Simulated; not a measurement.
# C₃H₆O (triplet): single points with varied inputs, part 2 of 2

Gaussian basis; the settings change from run to run. The steps go on from the part before.

### 7 HF/pcseg-2

Options: high accuracy.

The input, in.yaml:

```yaml
crystal:
  periodic: [false, false, false]
  atoms:
    - {symbol: C, position_ang: [-0.988950, 0.733272, -0.430296]}
    - {symbol: C, position_ang: [0.049790, -0.350349, -0.526733]}
    - {symbol: C, position_ang: [1.082804, -0.462421, 0.560852]}
    - {symbol: O, position_ang: [-0.442688, -1.512785, -0.899650]}
    - {symbol: H, position_ang: [-1.590612, 0.781291, -1.338946]}
    - {symbol: H, position_ang: [-1.665797, 0.568895, 0.421008]}
    - {symbol: H, position_ang: [-0.483895, 1.690927, -0.295069]}
    - {symbol: H, position_ang: [1.566333, 0.507720, 0.685339]}
    - {symbol: H, position_ang: [1.843398, -1.201052, 0.304205]}
    - {symbol: H, position_ang: [0.629608, -0.755499, 1.519279]}
basis:
  gaussian: {orbitals: pcseg-2}
magnetization: {spin_polarized: true, initial_magnetization: 2}
hamiltonian: {xc: {name: HF}}
accuracy: high
output: {forces: true}
```

Run with:

```console
> dft run in.yaml --threads 4 --pin off --events-out ev --progress --plain --max-ram 10444MiB
```

The program printed, shortened:

```text
Functional definition: HF
  name "HF"
  cite "Fock, Z. Phys. 61, 126 (1930) doi:10.1007/BF01340294"
  parent pbe
[...]
3782 factors; integrals over basis functions are off by at most 3.3e-9 eV
[...]
mean field -5223.07658047 eV, -191.9445240037 hartree, gradient 2.7e-8 eV, S^2 2.016630; 0 other end points of the search recorded, 0 dependent functions left out
[...]
reference -5223.07658047 eV, -191.9445240037 hartree; 17, 15 occupied and 187, 189 virtual orbitals, 3782 factors
Total energy: -5223.07658047 eV, -191.9445240037 hartree
Atom 0 at    -0.988950     0.733272    -0.430296 Å, force    -0.179084     0.208446     0.001109 eV/Å
Atom 1 at     0.049790    -0.350349    -0.526733 Å, force     0.409071     1.113703     0.488525 eV/Å
Atom 2 at     1.082804    -0.462421     0.560852 Å, force     0.203590    -0.012421     0.184149 eV/Å
Atom 3 at    -0.442688    -1.512785    -0.899650 Å, force    -0.465127    -1.102161    -0.357441 eV/Å
Atom 4 at    -1.590612     0.781291    -1.338946 Å, force     0.164649     0.012019     0.274180 eV/Å
Atom 5 at    -1.665797     0.568895     0.421008 Å, force     0.258478     0.061296    -0.305977 eV/Å
Atom 6 at    -0.483895     1.690927    -0.295069 Å, force    -0.243183    -0.271841    -0.047852 eV/Å
Atom 7 at     1.566333     0.507720     0.685339 Å, force    -0.103529    -0.352477     0.019211 eV/Å
Atom 8 at     1.843398    -1.201052     0.304205 Å, force    -0.205146     0.225616     0.097158 eV/Å
Atom 9 at     0.629608    -0.755499     1.519279 Å, force     0.160281     0.117820    -0.353062 eV/Å
Dipole moment:     0.062852     0.278194     0.204233 e Å
```

It took 30 s on 4 threads of Intel Xeon Platinum 8259CL at 2.50GHz, shared host; peak memory 1.2 GiB.

Largest force 1.283 eV/Å, dipole 1.68 D, ⟨S²⟩ 2.017.

### 8 CAM-B3LYP/aug-cc-pVDZ

Options: atoms shaken by 0.15 Å, a point charge of 1.00 e beside it, D3(BJ) dispersion, high accuracy.

The input, in.yaml:

```yaml
crystal:
  periodic: [false, false, false]
  atoms:
    - {symbol: C, position_ang: [-0.922612, 0.592936, -0.315736]}
    - {symbol: C, position_ang: [-0.147524, -0.294976, -0.654411]}
    - {symbol: C, position_ang: [1.234048, -0.441501, 0.350509]}
    - {symbol: O, position_ang: [-0.407532, -1.583844, -0.835532]}
    - {symbol: H, position_ang: [-1.510205, 0.862601, -1.379657]}
    - {symbol: H, position_ang: [-1.726042, 0.826302, 0.577775]}
    - {symbol: H, position_ang: [-0.520074, 1.918927, -0.175321]}
    - {symbol: H, position_ang: [1.367287, 0.535055, 0.802071]}
    - {symbol: H, position_ang: [1.754097, -1.557497, 0.238736]}
    - {symbol: H, position_ang: [0.418017, -0.525353, 1.647743]}
basis:
  gaussian: {orbitals: aug-cc-pVDZ, point_charges: [{charge: 1.00, position_ang: [5.305, -0.590, 0.646]}]}
magnetization: {spin_polarized: true, initial_magnetization: 2}
hamiltonian: {xc: {name: CAM-B3LYP}, dispersion: d3bj}
accuracy: high
```

Same command.

The program printed, shortened:

```text
Functional definition: CAM-B3LYP
  name "CAM-B3LYP"
  cite "Yanai, Tew & Handy, Chem. Phys. Lett. 393, 51 (2004) doi:10.1016/j.cplett.2004.06.011"
  cite "Iikura, Tsuneda, Yanai & Hirao, J. Chem. Phys. 115, 3540 (2001) doi:10.1063/1.1383587"
  cite "Becke, Phys. Rev. A 38, 3098 (1988) doi:10.1103/PhysRevA.38.3098"
  cite "Lee, Yang & Parr, Phys. Rev. B 37, 785 (1988) doi:10.1103/PhysRevB.37.785"
  cite "Vosko, Wilk & Nusair, Can. J. Phys. 58, 1200 (1980) doi:10.1139/p80-159"
[...]
  # Exact exchange under (alpha + beta erf(omega r))/r, Becke's under what is left of 1/r.
[...]
2961 factors; integrals over basis functions are off by at most 3.4e-9 eV
652 factors; integrals over basis functions are off by at most 2.5e-9 eV
[...]
mean field -5244.12781233 eV, -192.7181425056 hartree, gradient 7.3e-8 eV, S^2 2.012229; 2 other end points of the search recorded, 0 dependent functions left out
reference -5244.12783485 eV, -192.7181433331 hartree; 17, 15 occupied and 129, 131 virtual orbitals, 2961 factors
Total energy: -5244.25860599 eV, -192.7229490840 hartree
```

Wall time 21 s (4 threads of Intel Xeon Platinum 8259CL at 2.50GHz, shared host); peak memory 0.96 GiB.

⟨S²⟩ 2.012.

### 9 wB97X-V/def2-TZVPP

Set apart from the defaults: charge -1, multiplicity 2, a point charge of 1.00 e beside it.

The input, in.yaml:

```yaml
crystal:
  periodic: [false, false, false]
  atoms:
    - {symbol: C, position_ang: [-0.988950, 0.733272, -0.430296]}
    - {symbol: C, position_ang: [0.049790, -0.350349, -0.526733]}
    - {symbol: C, position_ang: [1.082804, -0.462421, 0.560852]}
    - {symbol: O, position_ang: [-0.442688, -1.512785, -0.899650]}
    - {symbol: H, position_ang: [-1.590612, 0.781291, -1.338946]}
    - {symbol: H, position_ang: [-1.665797, 0.568895, 0.421008]}
    - {symbol: H, position_ang: [-0.483895, 1.690927, -0.295069]}
    - {symbol: H, position_ang: [1.566333, 0.507720, 0.685339]}
    - {symbol: H, position_ang: [1.843398, -1.201052, 0.304205]}
    - {symbol: H, position_ang: [0.629608, -0.755499, 1.519279]}
basis:
  gaussian: {orbitals: def2-TZVPP, point_charges: [{charge: 1.00, position_ang: [6.690, -0.804, 0.845]}]}
total_charge: -1
magnetization: {spin_polarized: true, initial_magnetization: 1}
hamiltonian: {xc: {name: wB97X-V}}
output: {forces: true}
```

Launched as before.

The program printed, shortened:

```text
Functional definition: wB97X-V
  name "wB97X-V"
  cite "Mardirossian & Head-Gordon, Phys. Chem. Chem. Phys. 16, 9904 (2014) doi:10.1039/C3CP54374A"
  cite "Becke, J. Chem. Phys. 107, 8554 (1997) doi:10.1063/1.475007"
  cite "Vydrov & Van Voorhis, J. Chem. Phys. 133, 244103 (2010) doi:10.1063/1.3521275"
[...]
      + integral(e_c_pw_opposite_spin*poly(b97_u_opposite, cos0, cos1)) + vv10(b, c)
1045 factors; their error is unknown
270 factors; integrals over basis functions are off by at most 1.1e-5 eV
[...]
mean field -5257.07832162 eV, -193.1940649440 hartree, gradient 7.0e-5 eV, S^2 0.754597; 0 other end points of the search recorded, 0 dependent functions left out
[...]
reference -5257.07832031 eV, -193.1940648958 hartree; 17, 16 occupied and 191, 192 virtual orbitals, 1045 factors
Total energy: -5257.07832031 eV, -193.1940648958 hartree
Atom 0 at    -0.988950     0.733272    -0.430296 Å, force     0.731225     0.492978     0.184885 eV/Å
Atom 1 at     0.049790    -0.350349    -0.526733 Å, force    -0.863595    -2.013088    -0.913105 eV/Å
Atom 2 at     1.082804    -0.462421     0.560852 Å, force     0.083098     0.869226    -0.071631 eV/Å
Atom 3 at    -0.442688    -1.512785    -0.899650 Å, force     0.437391     0.320905    -0.066745 eV/Å
Atom 4 at    -1.590612     0.781291    -1.338946 Å, force     0.012208    -0.115927    -0.056800 eV/Å
Atom 5 at    -1.665797     0.568895     0.421008 Å, force    -0.232546    -0.012293     0.220021 eV/Å
Atom 6 at    -0.483895     1.690927    -0.295069 Å, force    -0.167204     0.510587     0.125686 eV/Å
Atom 7 at     1.566333     0.507720     0.685339 Å, force     0.341397     0.314697     0.373485 eV/Å
Atom 8 at     1.843398    -1.201052     0.304205 Å, force     0.031298    -0.229016    -0.135563 eV/Å
Atom 9 at     0.629608    -0.755499     1.519279 Å, force    -0.067326    -0.140171     0.393325 eV/Å
Dipole moment:    -0.035587     0.592355     0.340146 e Å
```

Run time: 13 s. Hardware: 4 threads of Intel Xeon Platinum 8259CL at 2.50GHz, shared host; peak memory 0.67 GiB.

Largest force 2.373 eV/Å, ⟨S²⟩ 0.755.

### 10 rPW86-PBE/ANO-RCC-VTZP

This run has atoms shaken by 0.08 Å, rVV10 dispersion.

The input, in.yaml:

```yaml
crystal:
  periodic: [false, false, false]
  atoms:
    - {symbol: C, position_ang: [-0.911901, 0.817716, -0.474299]}
    - {symbol: C, position_ang: [0.038255, -0.411121, -0.502826]}
    - {symbol: C, position_ang: [0.977923, -0.529814, 0.536142]}
    - {symbol: O, position_ang: [-0.372514, -1.486243, -0.884279]}
    - {symbol: H, position_ang: [-1.664259, 0.632224, -1.326595]}
    - {symbol: H, position_ang: [-1.564246, 0.588039, 0.433584]}
    - {symbol: H, position_ang: [-0.473310, 1.679117, -0.304491]}
    - {symbol: H, position_ang: [1.606146, 0.550237, 0.852859]}
    - {symbol: H, position_ang: [1.812058, -1.273713, 0.259984]}
    - {symbol: H, position_ang: [0.631124, -0.751133, 1.537750]}
basis:
  gaussian: {orbitals: ANO-RCC-VTZP}
magnetization: {spin_polarized: true, initial_magnetization: 2}
hamiltonian: {xc: {name: rPW86-PBE}, dispersion: rvv10}
output: {forces: true}
```

Launched as before.

The program printed, shortened:

```text
Functional definition: rPW86-PBE+rVV10
  name "rPW86-PBE+rVV10"
  cite "Murray, Lee & Langreth, J. Chem. Theory Comput. 5, 2754 (2009) doi:10.1021/ct900365q"
  cite "Perdew, Burke & Ernzerhof, Phys. Rev. Lett. 77, 3865 (1996) doi:10.1103/PhysRevLett.77.3865"
  cite "Vydrov & Van Voorhis, J. Chem. Phys. 133, 244103 (2010) doi:10.1063/1.3521275"
  cite "Sabatini, Gorni & de Gironcoli, Phys. Rev. B 87, 041108(R) (2013) doi:10.1103/PhysRevB.87.041108"
  parent "pbe"
[...]
1199 factors; their error is unknown
[...]
mean field -5264.28315924 eV, -193.4588378429 hartree, gradient 7.0e-5 eV, S^2 2.003999; 0 other end points of the search recorded, 0 dependent functions left out
[...]
reference -5264.28333631 eV, -193.4588443499 hartree; 17, 15 occupied and 187, 189 virtual orbitals, 1199 factors
Total energy: -5264.28333631 eV, -193.4588443499 hartree
Relativity: scalar
Atom 0 at    -0.911901     0.817716    -0.474299 Å, force    -4.534463    -6.515258    -0.360305 eV/Å
Atom 1 at     0.038255    -0.411121    -0.502826 Å, force     0.743849     6.294993    -0.654887 eV/Å
Atom 2 at     0.977923    -0.529814     0.536142 Å, force     5.905635     1.996505     2.919650 eV/Å
Atom 3 at    -0.372514    -1.486243    -0.884279 Å, force    -2.639228    -5.268064    -2.135871 eV/Å
Atom 4 at    -1.664259     0.632224    -1.326595 Å, force     1.307691     1.102906     0.844405 eV/Å
Atom 5 at    -1.564246     0.588039     0.433584 Å, force     0.266467     0.452274    -0.427533 eV/Å
Atom 6 at    -0.473310     1.679117    -0.304491 Å, force     2.355325     4.237525     0.098985 eV/Å
Atom 7 at     1.606146     0.550237     0.852859 Å, force    -1.640146    -2.468716    -1.421229 eV/Å
Atom 8 at     1.812058    -1.273713     0.259984 Å, force    -1.084837     0.863249     0.514549 eV/Å
Atom 9 at     0.631124    -0.751133     1.537750 Å, force    -0.680293    -0.695415     0.622236 eV/Å
Dipole moment:     0.052978     0.300158     0.161960 e Å
```

It took 18 s on 4 threads of Intel Xeon Platinum 8259CL at 2.50GHz, shared host; peak memory 0.48 GiB.

Largest force 7.946 eV/Å, dipole 1.66 D, ⟨S²⟩ 2.004.

### 11 The runs in one table

```tsv
level	charge	multiplicity	geometry	functions	energy (eV)	time
HSE06/x2c-TZVPPall	1	2	relaxed, point charge	208	-5240.854	6.5 s
wB97X/cc-pVDZ	0	3	relaxed	86	-5251.431	8 s
SPW92/def2-TZVPD	0	5	shaken	205	-5199.588	20 s
rPW86-PBE/6-31G*	0	3	shaken	72	-5260.223	4.8 s
r2SCAN0/6-31G*	-1	2	shaken	72	-5249.812	9 s
HF/pcseg-2	0	3	relaxed	204	-5223.077	30 s
CAM-B3LYP/aug-cc-pVDZ	0	3	shaken, point charge	146	-5244.259	21 s
wB97X-V/def2-TZVPP	-1	2	relaxed, point charge	208	-5257.078	13 s
rPW86-PBE/ANO-RCC-VTZP	0	3	shaken	204	-5264.283	18 s
```

### 12 Outcome

This closing draws on all 2 parts.

| quantity | value |
| --- | --- |
| runs | 9 |
| quickest | rPW86-PBE/6-31G*, 4.8 s |
| slowest | HF/pcseg-2, 30 s |
| spread of total energies, same state and geometry | 28.4 eV |
| dipole, same state and geometry | 1.61 to 1.68 D |

In words: HF/pcseg-2 took 6 times as long as rPW86-PBE/6-31G*. The jobs differ in tasks and options as well as level. At the PBE0-D4/def2-TZVP geometry and in the same state, runs without warnings or point charges leave forces up to 1.28 eV/Å (HF/pcseg-2), against 7.9 eV/Å where the atoms were moved.
